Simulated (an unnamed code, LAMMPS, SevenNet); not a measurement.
## How well does each level of theory give the equilibrium lattice constant a of zinc-blende ZnTe?

Reference value: 6.104 Å (measured, room temperature, no zero-point or thermal correction, our sources range from 6.089 to 6.104; as tabulated in Albrecht et al. (1997), arXiv:cond-mat/9706128).

```tsv
level (code)	value (Å)
Stillinger–Weber CdTeZnSeHgS0.sw (LAMMPS)	6.101
SevenNet-l3i5	6.186
PBE (unnamed code)	[?]
rVV10 (unnamed code)	6.194
HSE06 (unnamed code)	6.146
```

Problem. Some entries are withheld; supply them.

Solution. 
- PBE (unnamed code), value (Å): 6.179

Differences against the reference: Stillinger–Weber CdTeZnSeHgS0.sw -0.05 %, SevenNet-l3i5 +1.34 %, PBE +1.23 %, rVV10 +1.47 %, HSE06 +0.69 %.

Leaving aside Stillinger–Weber CdTeZnSeHgS0.sw (doubt noted below): Of the ranked levels HSE06 (+0.69 %) comes nearest. Farthest off among them: rVV10 (+1.47 %). All 4 levels lie above the reference.

The reference isn't brought to a static lattice, while the calculations are for one, so the differences are not the levels' errors alone. A static lattice is as a rule a little smaller than the measured one.  Stillinger–Weber CdTeZnSeHgS0.sw: the potential file covers more elements than this solid holds. Cutoffs and k meshes differ between the levels. The unnamed code's density-functional and Hartree–Fock values are scalar-relativistic unless marked +SOC, with PAW data made under PBE.

Empirical potentials (Stillinger–Weber CdTeZnSeHgS0.sw) are fitted to chosen data: where that held the value shown, agreement is built in, and what lay outside the fit can be far off. Machine-learned potentials (SevenNet-l3i5) are trained on DFT data: a solid inside that data is no test of them.

Differences are worked out from the printed values.
